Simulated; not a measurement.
# AlPH4 (quintet): one geometry, many settings

What do other methods and options give for AlPH4 (quintet) at this geometry, and how long do they take?

The runs use an electronic-structure code, Gaussian basis; the settings change from run to run.

21 further runs of the same task are left out: 1 for a known fault of the program, 7 that didn't finish, 13 set aside as unsound or not needed. Runs told in other sessions of the task aren't counted.

## 1. The geometry

The geometry is a PBE0/def2-TZVP stationary point (not a proven minimum) of the parent state, kept for this charge and spin.

6 atoms, charge 0, spin multiplicity 5.

Atoms are counted from 1 here; the program's logs count them from 0.

Bond lengths: Al1–P2 2.445 Å, Al1–H3 1.666 Å, Al1–H4 1.595 Å, P2–H5 1.414 Å, P2–H6 1.417 Å. Angles: P2–Al1–H3 66.0°, P2–Al1–H4 109.9°, H3–Al1–H4 114.4°, Al1–P2–H5 105.2°, Al1–P2–H6 111.3°, H5–P2–H6 96.4°.

## 2. NEVPT2(4,10)/6-31G*

Contents of in.yaml:

```yaml
crystal:
  periodic: [false, false, false]
  atoms:
    - {symbol: Al, position_ang: [0.035572, -0.099368, 1.314200]}
    - {symbol: P, position_ang: [0.056378, 0.101792, -1.121922]}
    - {symbol: H, position_ang: [-1.211925, -0.903411, 0.557786]}
    - {symbol: H, position_ang: [-0.379300, 1.294008, 1.970397]}
    - {symbol: H, position_ang: [0.147375, -1.224328, -1.603666]}
    - {symbol: H, position_ang: [-1.240858, 0.365653, -1.627923]}
basis:
  gaussian: {orbitals: "6-31G*"}
magnetization: {spin_polarized: false, initial_magnetization: 4}
correlation: {method: sc_nevpt2, electrons: outside_noble_gas, active_space: {window: {electrons: 4, orbitals: 10}}}
```

Run with:

```console
> dft run in.yaml --threads 1 --pin off --events-out ev --progress --plain --max-ram 2393MiB
```

The log of the run:

```text
Functional definition: HF
  name "HF"
  cite "Fock, Z. Phys. 61, 126 (1930) doi:10.1007/BF01340294"
  parent pbe
  exchange = exact_x
  correlation = 0
458 factors; integrals over basis functions are off by at most 8.4e-4 eV
mean field evaluation 1: about -15905.5422 eV, gradient 1.3e1 eV
mean field evaluation 2: about -15905.5997 eV, gradient 1.3e1 eV
mean field evaluation 4: about -15907.1797 eV, gradient 2.8e0 eV
mean field evaluation 8: about -15907.1429 eV, gradient 4.1e0 eV
mean field evaluation 16: about -15908.3381 eV, gradient 3.0e-3 eV
mean field evaluation 32: about -15907.6940 eV, gradient 4.5e0 eV
mean field evaluation 64: about -15908.1904 eV, gradient 1.9e0 eV
mean field evaluation 96: about -15907.6670 eV, gradient 3.1e0 eV
mean field -15908.38772923 eV, -584.6224659565 hartree, gradient 1.3e-6 eV, S^2 6.000000; 13 other end points of the search recorded, 0 dependent functions left out
reference -15908.38772923 eV, -584.6224659565 hartree; 18, 14 occupied and 28, 32 virtual orbitals, 458 factors
state -15908.50824761 eV, -584.6268949254 hartree
state -15908.50824761 eV, -584.6268949254 hartree; corrected -15911.93765629 eV, -584.7529233699 hartree
state -15908.47100259 eV, -584.6255261964 hartree
state -15908.47100259 eV, -584.6255261964 hartree; corrected -15912.05794659 eV, -584.7573439569 hartree
state -15908.47100259 eV, -584.6255261964 hartree; corrected -15912.05794659 eV, -584.7573439569 hartree
the orbitals are reached from a further start. From the first start the search ends at -15908.50824761 eV, -584.6268949254 hartree
WARN: the results are in doubt because another end's mean lies 0.037 eV lower, and its corrected mean 0.120 eV higher
Total energy: -15912.05794659 eV, -584.7573439569 hartree
In doubt: another end's mean lies 0.037 eV lower, and its corrected mean 0.120 eV higher
```

Run time: 7 s. Hardware: 1 thread of Arm Neoverse V2, shared host.

From the report: 210 determinants; active occupations 1.00, 1.00, 1.00, 1.00, 0.00, 0.00, 0.00, 0.00, 0.00, 0.00. Mind the lines of doubt at the end of the log.

## 3. MRCISD+Q(8,8)/STO-3G

in.yaml, as its differences from that of step 2:

```diff
@@ -10,4 +10,4 @@
 basis:
-  gaussian: {orbitals: "6-31G*"}
+  gaussian: {orbitals: STO-3G}
 magnetization: {spin_polarized: false, initial_magnetization: 4}
-correlation: {method: sc_nevpt2, electrons: outside_noble_gas, active_space: {window: {electrons: 4, orbitals: 10}}}
+correlation: {method: fic_mrcisd_q, electrons: outside_noble_gas, active_space: {window: {electrons: 8, orbitals: 8}}}
```

The command is unchanged.

The log of the run, shortened:

```text
Functional definition: HF
  name "HF"
  cite "Fock, Z. Phys. 61, 126 (1930) doi:10.1007/BF01340294"
  parent pbe
[...]
243 factors; integrals over basis functions are off by at most 3.7e-5 eV
[...]
mean field -15721.32260120 eV, -577.7479492989 hartree, gradient 1.3e-6 eV, S^2 6.000000; 7 other end points of the search recorded, 0 dependent functions left out
reference -15721.32260120 eV, -577.7479492989 hartree; 18, 14 occupied and 4, 8 virtual orbitals, 243 factors
state -15722.49414609 eV, -577.7910027797 hartree
contracted CI cycle   1: correlation 0.00000000 eV, 0.0000000000 hartree, residual 5.73e0 eV
contracted CI cycle   2: correlation -1.02353384 eV, -0.0376141747 hartree, residual 1.13e0 eV
contracted CI cycle   3: correlation -1.06446127 eV, -0.0391182301 hartree, residual 2.76e-1 eV
contracted CI cycle   4: correlation -1.06713336 eV, -0.0392164278 hartree, residual 9.39e-2 eV
[...]
contracted CI cycle   5: correlation -1.07574722 eV, -0.0395329811 hartree, residual 9.50e-2 eV
contracted CI cycle   6: correlation -1.07623625 eV, -0.0395509528 hartree, residual 5.01e-2 eV
contracted CI cycle   7: correlation -1.07634769 eV, -0.0395550482 hartree, residual 2.49e-2 eV
contracted CI cycle   8: correlation -1.07637950 eV, -0.0395562170 hartree, residual 1.53e-2 eV
contracted CI cycle   9: correlation -1.07638714 eV, -0.0395564979 hartree, residual 6.21e-3 eV
contracted CI cycle  10: correlation -1.07638825 eV, -0.0395565386 hartree, residual 2.25e-3 eV
contracted CI cycle  11: correlation -1.07638842 eV, -0.0395565449 hartree, residual 9.09e-4 eV
state -15722.48428197 eV, -577.7906402797 hartree; corrected -15723.61054279 eV, -577.8320296016 hartree
state -15722.40411297 eV, -577.7876941233 hartree; corrected -15723.68586722 eV, -577.8347977231 hartree
WARN: the results are in doubt because another end's mean lies 0.090 eV lower, and its corrected mean 0.078 eV higher
Total energy: -15723.68586722 eV, -577.8347977231 hartree
In doubt: another end's mean lies 0.090 eV lower, and its corrected mean 0.078 eV higher
```

Run time: 11 s. Hardware: 1 thread of Arm Neoverse V2, shared host; peak memory 0.26 GiB.

From the report: 784 determinants; active occupations 1.97, 1.96, 1.00, 1.00, 1.00, 1.00, 0.03, 0.03. The program marks this result as in doubt; its last lines say why.

## 4. CISD/cc-pVDZ

in.yaml, as its differences from that of step 3:

```diff
@@ -10,4 +10,6 @@
 basis:
-  gaussian: {orbitals: STO-3G}
+  gaussian: {orbitals: cc-pVDZ}
 magnetization: {spin_polarized: false, initial_magnetization: 4}
-correlation: {method: fic_mrcisd_q, electrons: outside_noble_gas, active_space: {window: {electrons: 8, orbitals: 8}}}
+correlation: {active_space: {ras: {orbitals: [4, 4, 38], electrons: 12, max_holes: 2, max_particles: 2}, fixed_orbitals: true}}
+accuracy: high
+scf: {lower_state_search: full}
```

Same command.

The log of the run, shortened:

```text
Functional definition: HF
  name "HF"
  cite "Fock, Z. Phys. 61, 126 (1930) doi:10.1007/BF01340294"
  parent pbe
[...]
1295 factors; integrals over basis functions are off by at most 3.2e-9 eV
[...]
mean field -15909.45875108 eV, -584.6618252837 hartree, gradient 7.5e-8 eV, S^2 6.000000; 21 other end points of the search recorded, 0 dependent functions left out
reference -15909.45875108 eV, -584.6618252837 hartree; 18, 14 occupied and 38, 42 virtual orbitals, 1295 factors
state -15914.65457860 eV, -584.8527684231 hartree
Total energy: -15914.65457860 eV, -584.8527684231 hartree
```

Run time: 31 s. Hardware: 1 thread of Arm Neoverse V2, shared host.

From the report: 619,795 determinants.

## 5. CCSD on ROHF/cc-pVDZ

in.yaml, as its differences from that of step 4:

```diff
@@ -12,4 +12,3 @@
 magnetization: {spin_polarized: false, initial_magnetization: 4}
-correlation: {active_space: {ras: {orbitals: [4, 4, 38], electrons: 12, max_holes: 2, max_particles: 2}, fixed_orbitals: true}}
-accuracy: high
-scf: {lower_state_search: full}
+correlation: {method: ccsd, electrons: outside_noble_gas}
+scf: {omitted_lower_state_checks: [cluster_reference]}
```

The command is unchanged.

The log of the run, shortened:

```text
Functional definition: HF
  name "HF"
  cite "Fock, Z. Phys. 61, 126 (1930) doi:10.1007/BF01340294"
  parent pbe
[...]
545 factors; integrals over basis functions are off by at most 1.3e-3 eV
[...]
mean field -15909.45862076 eV, -584.6618204946 hartree, gradient 2.3e-6 eV, S^2 6.000000; 16 other end points of the search recorded, 0 dependent functions left out
10 core orbitals not correlated: weight in the atoms' cores, before any rotation towards them, 1.000 or more for the frozen orbitals, at most 0.000 for the correlated occupied ones
reference -15909.45862076 eV, -584.6618204946 hartree; 8, 4 occupied and 38, 42 virtual orbitals, 545 factors
second order -4.38618352 eV of doubles, -0.08151062 eV of singles
cycle   1  -5.23496811 eV  change   -7.7e-1 eV  update   8.8e-2
[...]
cycle  22  -5.77544563 eV  change   -5.1e-6 eV  update   5.2e-6
Total energy: -15915.23406639 eV, -584.8740642068 hartree
Checks for a lower state left out: cluster_reference
```

It took 3.6 s on 1 thread of Arm Neoverse V2, shared host.

From the report: correlation -5.7754 eV; T1 0.111; largest double amplitude 0.09.

## 6. HF (UHF)/6-31G*

in.yaml, as its differences from that of step 5:

```diff
@@ -10,5 +10,5 @@
 basis:
-  gaussian: {orbitals: cc-pVDZ}
-magnetization: {spin_polarized: false, initial_magnetization: 4}
-correlation: {method: ccsd, electrons: outside_noble_gas}
-scf: {omitted_lower_state_checks: [cluster_reference]}
+  gaussian: {orbitals: "6-31G*"}
+magnetization: {spin_polarized: true, initial_magnetization: 4}
+hamiltonian: {xc: hf}
+output: {orbitals: {seedname: orbitals}}
```

The command is unchanged.

The log of the run, shortened:

```text
Functional definition: HF
  name "HF"
  cite "Fock, Z. Phys. 61, 126 (1930) doi:10.1007/BF01340294"
  parent pbe
[...]
458 factors; integrals over basis functions are off by at most 8.4e-4 eV
[...]
mean field -15908.58361172 eV, -584.6296645054 hartree, gradient 8.4e-6 eV, S^2 6.043277; 6 other end points of the search recorded, 0 dependent functions left out
reference -15908.58361172 eV, -584.6296645054 hartree; 18, 14 occupied and 28, 32 virtual orbitals, 458 factors
Total energy: -15908.58361172 eV, -584.6296645054 hartree
```

Run time: 2.1 s. Hardware: 1 thread of Arm Neoverse V2, shared host.

From the report: ⟨S²⟩ of the determinant 6.043 (pure quintet: 6.00).

## 7. CCSD(T) on UHF/STO-3G

in.yaml, as its differences from that of step 6:

```diff
@@ -10,5 +10,5 @@
 basis:
-  gaussian: {orbitals: "6-31G*"}
+  gaussian: {orbitals: STO-3G}
 magnetization: {spin_polarized: true, initial_magnetization: 4}
-hamiltonian: {xc: hf}
-output: {orbitals: {seedname: orbitals}}
+correlation: {method: ccsd_t, electrons: outside_noble_gas}
+output: {forces: true}
```

Same command.

The log of the run, shortened:

```text
Functional definition: HF
  name "HF"
  cite "Fock, Z. Phys. 61, 126 (1930) doi:10.1007/BF01340294"
  parent pbe
[...]
243 factors; integrals over basis functions are off by at most 3.7e-5 eV
[...]
mean field -15721.48517269 eV, -577.7539236908 hartree, gradient 2.2e-6 eV, S^2 6.040913; 16 other end points of the search recorded, 0 dependent functions left out
determinant -15721.48517269 eV, -577.7539236908 hartree, with singles and doubles -15723.64010324 eV, -577.8331159282 hartree
determinant -15720.68162362 eV, -577.7243938073 hartree, with singles and doubles -15722.79693483 eV, -577.8021300603 hartree
determinant -15720.63563860 eV, -577.7227038889 hartree, with singles and doubles -15722.83656276 eV, -577.8035863601 hartree
determinant -15720.60744280 eV, -577.7216677126 hartree, with singles and doubles -15722.92055097 eV, -577.8066728700 hartree
[...]
second order -1.26209153 eV of doubles, -0.00000000 eV of singles
cycle   1  -2.15594543 eV  change   -1.0e-3 eV  update   1.8e-3
[...]
cycle  17  -2.15796106 eV  change   -8.0e-8 eV  update   1.9e-7
perturbative correction -0.01644219 eV, -0.0006042395 hartree
[...]
Total energy: -15723.65957594 eV, -577.8338315365 hartree
Atom 0 at     0.035572    -0.099368     1.314200 Å, force     3.841825    -0.985435     5.873744 eV/Å
Atom 1 at     0.056378     0.101792    -1.121922 Å, force     0.236556     1.094419    -3.587036 eV/Å
Atom 2 at    -1.211925    -0.903411     0.557786 Å, force    -2.351138    -0.471693    -0.728288 eV/Å
Atom 3 at    -0.379300     1.294008     1.970397 Å, force    -1.119876     0.691071    -0.361320 eV/Å
Atom 4 at     0.147375    -1.224328    -1.603666 Å, force    -0.303930    -0.119023    -0.190855 eV/Å
Atom 5 at    -1.240858     0.365653    -1.627923 Å, force    -0.303437    -0.209339    -1.006244 eV/Å
Dipole moment:    -0.015597    -0.052137    -0.255581 e Å
```

Wall time 1.7 s (1 thread of Arm Neoverse V2, shared host).

From the report: ⟨S²⟩ of the determinant 6.041 (pure quintet: 6.00); correlation -2.1744 eV; T1 0.016; largest double amplitude 0.10.

## 8. CASSCF(4,6)/STO-3G

in.yaml, as its differences from that of step 7:

```diff
@@ -11,4 +11,4 @@
   gaussian: {orbitals: STO-3G}
-magnetization: {spin_polarized: true, initial_magnetization: 4}
-correlation: {method: ccsd_t, electrons: outside_noble_gas}
+magnetization: {spin_polarized: false, initial_magnetization: 4}
+correlation: {active_space: {window: {electrons: 4, orbitals: 6}}}
 output: {forces: true}
```

Launched as before.

The log of the run, shortened:

```text
Functional definition: HF
  name "HF"
  cite "Fock, Z. Phys. 61, 126 (1930) doi:10.1007/BF01340294"
  parent pbe
[...]
243 factors; integrals over basis functions are off by at most 3.7e-5 eV
[...]
mean field -15721.32260120 eV, -577.7479492989 hartree, gradient 1.3e-6 eV, S^2 6.000000; 7 other end points of the search recorded, 0 dependent functions left out
reference -15721.32260120 eV, -577.7479492989 hartree; 18, 14 occupied and 4, 8 virtual orbitals, 243 factors
state -15721.32564039 eV, -577.7480609872 hartree
[...]
Total energy: -15721.32564039 eV, -577.7480609872 hartree
Atom 0 at     0.035572    -0.099368     1.314200 Å, force     4.635855     1.996506     7.751810 eV/Å
Atom 1 at     0.056378     0.101792    -1.121922 Å, force    -1.306845    -0.060200    -3.806795 eV/Å
Atom 2 at    -1.211925    -0.903411     0.557786 Å, force    -3.602277    -1.390447    -1.739669 eV/Å
Atom 3 at    -0.379300     1.294008     1.970397 Å, force    -0.400400    -1.251951    -1.416463 eV/Å
Atom 4 at     0.147375    -1.224328    -1.603666 Å, force    -0.182601     0.956430    -0.018993 eV/Å
Atom 5 at    -1.240858     0.365653    -1.627923 Å, force     0.856268    -0.250339    -0.769890 eV/Å
Dipole moment:    -0.056317    -0.330937    -0.678602 e Å
```

Wall time 0.73 s (1 thread of Arm Neoverse V2, shared host).

From the report: 15 determinants; active occupations 1.00, 1.00, 1.00, 1.00, 0.00, 0.00.

## 9. FCI/STO-3G

in.yaml, as its differences from that of step 8:

```diff
@@ -12,3 +12,2 @@
 magnetization: {spin_polarized: false, initial_magnetization: 4}
-correlation: {active_space: {window: {electrons: 4, orbitals: 6}}}
-output: {forces: true}
+correlation: {method: fci, electrons: valence}
```

Same command.

The log of the run, shortened:

```text
Functional definition: HF
  name "HF"
  cite "Fock, Z. Phys. 61, 126 (1930) doi:10.1007/BF01340294"
  parent pbe
[...]
376 factors; integrals over basis functions are off by at most 2.7e-8 eV
[...]
mean field -15721.32273361 eV, -577.7479541647 hartree, gradient 2.9e-6 eV, S^2 6.000000; 7 other end points of the search recorded, 0 dependent functions left out
[...]
determinant -15721.32273361 eV, -577.7479541647 hartree, with singles and doubles -15723.61329166 eV, -577.8321306207 hartree
determinant -15720.53266338 eV, -577.7189196195 hartree, with singles and doubles -15722.78905296 eV, -577.8018404070 hartree
10 core orbitals not correlated: weight in the atoms' cores, before any rotation towards them, 1.000 or more for the frozen orbitals, at most 0.000 for the correlated occupied ones
reference -15721.32273361 eV, -577.7479541647 hartree; 8, 4 occupied and 4, 8 virtual orbitals, 376 factors
state -15723.67355751 eV, -577.8343453498 hartree
Total energy: -15723.67355751 eV, -577.8343453498 hartree
```

Run time: 2.8 s. Hardware: 1 thread of Arm Neoverse V2, shared host.

From the report: 245,025 determinants, symmetry A.

## 10. All runs side by side

Where basis and cores are those of an earlier UCCSDT(Q)/cc-pVDZ run (-15915.5609 eV), and the records show the same count of frozen orbitals and kind of state, the miss against it is given; a blank cell means that this couldn't be shown. † marks a result that the program doubts.

```tsv
level	correlated	functions	energy (eV)	from UCCSDT(Q) (meV)	time
NEVPT2(4,10)/6-31G* †	outside noble gas	46	-15912.0579		7 s
MRCISD+Q(8,8)/STO-3G †	outside noble gas	22	-15723.6859		11 s
CISD/cc-pVDZ	valence	56	-15914.6546		31 s
CCSD on ROHF/cc-pVDZ	outside noble gas	56	-15915.2341	326.8	3.6 s
HF (UHF)/6-31G*		46	-15908.5836		2.1 s
CCSD(T) on UHF/STO-3G	outside noble gas	22	-15723.6596		1.7 s
CASSCF(4,6)/STO-3G		22	-15721.3256		0.73 s
FCI/STO-3G	valence	22	-15723.6736		2.8 s
```

## 11. Summary of results

| quantity | value |
| --- | --- |
| runs | 8 |
| quickest | CASSCF(4,6)/STO-3G, 0.73 s |
| slowest | CISD/cc-pVDZ, 31 s |

In words: Total energies in different bases, with other cores or another treatment of relativity can't be set against each other. CISD/cc-pVDZ took 42 times as long as CASSCF(4,6)/STO-3G; the jobs differ in more than the method.
